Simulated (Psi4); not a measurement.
**C3H6S (propylene sulfide) at BLYP/6-31G(d) (spherical functions)**

What is the energy change on altering one bond length of C3H6S (propylene sulfide) at BLYP/6-31G* (spherical functions)? 

The calculation is run with Psi4 1.11.

3 further runs of the same task are left out: 3 set aside as unsound or not needed.

**The experiment to reproduce.**

From NIST CCCBDB, for the gas: dipole moment 1.95 D.

How close the calculation comes is told below.

## (1) Starting point

C3H6S has 10 atoms, charge 0, and is taken as a singlet. SMILES: `CC1CS1`. The shape is that of a PBE0-D4/def2-TZVP optimisation.

Bond lengths: C1–C2 1.500 Å, C2–C3 1.478 Å, C2–S4 1.812 Å, C3–S4 1.804 Å, C1–H5 1.092 Å, C1–H6 1.092 Å, C1–H7 1.095 Å, C2–H8 1.087 Å, C3–H9 1.085 Å, C3–H10 1.084 Å. Some angles: C1–C2–C3 120.3°, C1–C2–S4 118.6°, C3–C2–S4 65.6°, C2–C3–S4 66.2°, C2–S4–C3 48.2°, C1–C2–H8 115.2°, C3–C2–H8 115.5°, S4–C2–H8 112.5°, C2–C1–H5 111.2°, C2–C1–H6 110.6°.

## (2) The energy at BLYP/6-31G(d) (spherical functions)

c3h6s.json

```json
{
  "schema_name": "qcschema_input",
  "schema_version": 1,
  "molecule": {
    "schema_name": "qcschema_molecule",
    "schema_version": 2,
    "symbols": ["C", "C", "C", "S", "H", "H", "H", "H", "H", "H"],
    "geometry": [-1.45860401, 1.84337114, 0.29704605, 0.1600787, -0.07636383, -1.01616243, 1.71556896, -1.85998184, 0.46657338, -0.91749983, -3.32448179, -1.12920585, -3.03435214, 2.43168068, -0.89695851, -2.23182324, 1.06633466, 2.04449469, -0.3429286, 3.52401797, 0.75757231, 0.97902931, 0.54221912, -2.79462148, 1.56042245, -1.77452842, 2.50976416, 3.57010839, -2.37228659, -0.23852123],
    "molecular_charge": 0,
    "molecular_multiplicity": 1,
    "fix_symmetry": "c1",
    "fix_com": true,
    "fix_orientation": true
  },
  "driver": "energy",
  "model": {
    "method": "blyp",
    "basis": "6-31G*"
  },
  "keywords": {
    "puream": true,
    "e_convergence": 1e-09,
    "d_convergence": 1e-08,
    "scf_type": "pk",
    "dft_radial_points": 99,
    "dft_spherical_points": 590
  }
}
```

Command:

```
$ psi4 --qcschema c3h6s.json -n 1 --memory 2200MB
```

stdout:

```text
[...]
  Running in c1 symmetry.
[...]
  Nuclear repulsion =  161.000948948537257
[...]
  Multiplicity = 1
[...]
  Nalpha       = 20
  Nbeta        = 20
[...]
    Number of basis functions: 72
[...]
   @RKS iter   1:  -515.54723504380490    1.55232e-01   1.25008e-02 DIIS/ADIIS
[...]
   @RKS iter  12:  -515.99689724369182   -1.18234e-11   7.30869e-09 DIIS
[...]
    Orbital Energies [Eh]
    ---------------------
    Doubly Occupied:
       1A    -88.093761     2A     -9.956953     3A     -9.948008
       4A     -9.915181     5A     -7.652705     6A     -5.684724
       7A     -5.680877     8A     -5.671884     9A     -0.787664
      10A     -0.648083    11A     -0.546917    12A     -0.513899
      13A     -0.431657    14A     -0.390711    15A     -0.368273
      16A     -0.343700    17A     -0.321280    18A     -0.269700
      19A     -0.257463    20A     -0.178378
[...]
  @RKS Final Energy:  -515.99689724369182
   => Energetics <=
    Nuclear Repulsion Energy =            161.0009489485372569
    One-Electron Energy =               -1027.0904198822074704
    Two-Electron Energy =                 394.2720075333238583
    DFT Exchange-Correlation Energy =     -44.1794338433454925
    Empirical Dispersion Energy =           0.0000000000000000
    VV10 Nonlocal Energy =                  0.0000000000000000
    Total Energy =                       -515.9968972436918193
[...]
 Multipole Moments:
 ------------------------------------------------------------------------------------
     Multipole            Electronic (a.u.)      Nuclear  (a.u.)        Total (a.u.)
 ------------------------------------------------------------------------------------
 L = 1.  Multiply by 2.5417464519 to convert [e a0] to [Debye]
 Dipole X            :         12.1067940          -11.6772792            0.4295148
 Dipole Y            :         51.0203475          -50.3321184            0.6882291
 Dipole Z            :         18.4224397          -18.2008217            0.2216181
 Magnitude           :                                                    0.8409856
[...]
```

The result, in JSON:

```text
{
 "driver": "energy",
 "model": {
  "method": "blyp",
  "basis": "6-31G*"
 },
 "success": true,
 "return_result": -515.9968972436918,
 "properties": {
  "calcinfo_nbasis": 72,
  "calcinfo_nmo": 72,
  "calcinfo_nalpha": 20,
  "calcinfo_nbeta": 20,
  "calcinfo_natom": 10,
  "nuclear_repulsion_energy": 161.00094894853726,
  "return_energy": -515.9968972436918,
  "scf_one_electron_energy": -1027.0904198822075,
  "scf_two_electron_energy": 394.27200753332386,
  "scf_xc_energy": -44.17943384334549,
  "scf_dipole_moment": [0.429514796266405, 0.6882290885608242, 0.22161807500013353],
  "scf_total_energy": -515.9968972436918,
  "scf_iterations": 12
 }
}
```

Run time: 11 s. Hardware: 1 thread of Intel Xeon 6975P-C (Granite Rapids), shared host; peak memory 1.3 GiB.

## (3) The distorted shape at the same level

job.in

```
memory 2.2 GB

molecule molecule1 {
  0 1
  C     -0.948959     0.708688     0.084087
  C     -0.092389    -0.307192    -0.610833
  C      0.730741    -1.251042     0.173797
  S     -0.662619    -2.026022    -0.670653
  H     -1.782809     1.020008    -0.547753
  H     -1.358129     0.297498     1.008797
  H     -0.181470     1.864830     0.400890
  H      0.340981     0.020148    -1.551953
  H      0.648641    -1.205822     1.255007
  H      1.712121    -1.522142    -0.199323
  units angstrom
  symmetry c1
  no_reorient
  no_com
}

set basis 6-31G*
set puream true
set e_convergence 1e-09
set d_convergence 1e-08
set scf_type pk
set dft_radial_points 99
set dft_spherical_points 590

e_tot, wfn = energy('blyp', return_wfn=True)
oeprop(wfn, 'MULLIKEN_CHARGES', 'MAYER_INDICES', 'LOWDIN_CHARGES')
```

Command:

```
$ psi4 -i job.in -o job.out -n 1
```

job.out:

```text
[...]
  Running in c1 symmetry.
[...]
  Nuclear repulsion =  159.838452494314055
[...]
  Multiplicity = 1
[...]
  Nalpha       = 20
  Nbeta        = 20
[...]
    Number of basis functions: 72
[...]
   @RKS iter   1:  -515.50682143214385    1.04887e-01   1.24844e-02 ADIIS/DIIS
[...]
   @RKS iter  12:  -515.96513381538682   -1.52340e-11   8.11654e-09 DIIS
[...]
    Orbital Energies [Eh]
    ---------------------
    Doubly Occupied:
       1A    -88.098623     2A     -9.960561     3A     -9.950495
       4A     -9.942973     5A     -7.657514     6A     -5.689471
       7A     -5.685737     8A     -5.676724     9A     -0.790817
      10A     -0.639276    11A     -0.549648    12A     -0.513426
      13A     -0.432228    14A     -0.392887    15A     -0.352300
      16A     -0.331057    17A     -0.324007    18A     -0.272907
      19A     -0.254361    20A     -0.182712
[...]
  @RKS Final Energy:  -515.96513381538682
   => Energetics <=
    Nuclear Repulsion Energy =            159.8384524943140548
    One-Electron Energy =               -1024.6914304096842443
    Two-Electron Energy =                 392.9778402732038671
    DFT Exchange-Correlation Energy =     -44.0899961732205483
    Empirical Dispersion Energy =           0.0000000000000000
    VV10 Nonlocal Energy =                  0.0000000000000000
    Total Energy =                       -515.9651338153868210
[...]
 Multipole Moments:
 ------------------------------------------------------------------------------------
     Multipole            Electronic (a.u.)      Nuclear  (a.u.)        Total (a.u.)
 ------------------------------------------------------------------------------------
 L = 1.  Multiply by 2.5417464519 to convert [e a0] to [Debye]
 Dipole X            :         25.1137143          -24.7293548            0.3843595
 Dipole Y            :         70.5117943          -69.9937701            0.5180242
 Dipole Z            :         23.7645097          -23.5884629            0.1760468
 Magnitude           :                                                    0.6686358
[...]
  Mulliken Charges: (a.u.)
   Center  Symbol    Alpha    Beta     Spin     Total
       1     C     3.17080  3.17080  0.00000 -0.34161
       2     C     3.07048  3.07048  0.00000 -0.14096
       3     C     3.17158  3.17158  0.00000 -0.34315
       4     S     8.01286  8.01286  0.00000 -0.02571
       5     H     0.42345  0.42345  0.00000  0.15310
       6     H     0.42382  0.42382  0.00000  0.15236
       7     H     0.47526  0.47526  0.00000  0.04947
       8     H     0.41988  0.41988  0.00000  0.16023
       9     H     0.41612  0.41612  0.00000  0.16776
      10     H     0.41575  0.41575  0.00000  0.16850
[...]
```

It took 11 s on 1 thread of Intel Xeon 6975P-C (Granite Rapids), shared host; peak memory 1.3 GiB.

## (4) Outcome

Level: BLYP/6-31G* (spherical functions).

```
                                                         quantity          value
                                        first shape: total energy  -515.99690 Eh
                                       first shape: dipole moment         2.14 D
                                         first shape: HOMO energy       -4.85 eV
                                         first shape: LUMO energy       -0.19 eV
                                       first shape: HOMO–LUMO gap        4.67 eV
                                    distorted shape: total energy  -515.96513 Eh
                                   distorted shape: dipole moment         1.70 D
                                     distorted shape: HOMO energy       -4.97 eV
                                     distorted shape: LUMO energy       -0.44 eV
                                   distorted shape: HOMO–LUMO gap        4.53 eV
energy change with the C1–H7 bond stretched from 1.095 to 1.423 Å       0.864 eV
```

In words: With the C1–H7 bond stretched from 1.095 to 1.423 Å the energy rises by 0.86 eV (83.4 kJ/mol). The first shape isn't relaxed at this level, so the change isn't measured from a minimum. Experiment gives 1.95 D for the dipole moment (NIST CCCBDB), so the computed value is 0.19 D (10 %) too high.
